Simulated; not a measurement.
## How well does each level of theory give the band gap of rock-salt ScN?

Reference value: 0.9 ± 0.1 eV (measured, temperature not stated, no zero-point or thermal correction, indirect Γ-X, our sources range from 0.90 to 1.30; as tabulated in Qteish et al. (2006), arXiv:cond-mat/0611435).

| level (code) | value (eV) |
|---|---|
| LDA | 0.00 |
| BLYP | 0.09 (indirect) |
| PBE | 0.00 |
| PBEsol | 0.00 |
| RPBE | (withheld) |
| r²SCAN | (withheld) |
| B3LYP (VWN-RPA form) | 1.36 (indirect) |
| HSE06 | 0.92 (indirect) |
| PBE0 | (withheld) |
| r²SCAN0 | (withheld) |
| r²SCANh | 0.92 (indirect) |
| Hartree–Fock | 7.97 (indirect) |

Q: Some entries are withheld; supply them.

A: 
- RPBE, value (eV): 0.02 (indirect)
- r²SCAN, value (eV): 0.33 (indirect)
- PBE0, value (eV): 1.57 (indirect)
- r²SCAN0, value (eV): 1.86 (indirect)

Differences against the reference: LDA -0.90 eV, BLYP -0.81 eV, PBE -0.90 eV, PBEsol -0.90 eV, RPBE -0.88 eV, r²SCAN -0.57 eV, B3LYP (VWN-RPA form) +0.46 eV, HSE06 +0.02 eV, PBE0 +0.67 eV, r²SCAN0 +0.96 eV, r²SCANh +0.02 eV, Hartree–Fock +7.07 eV.

The levels aren't ranked against this reference (sources at odds).

Semilocal Kohn–Sham gaps run low as a rule, and all computed gaps are for a static lattice, while measured ones hold electron–phonon shifts unless said otherwise. A gap of zero means that the bands touch or overlap; how far they overlap is not shown.  Values are at the measured cell. Cutoffs and k meshes differ between the levels. The program's density-functional and Hartree–Fock values are scalar-relativistic unless marked +SOC, with PAW data made under PBE.

Differences are worked out from the printed values.
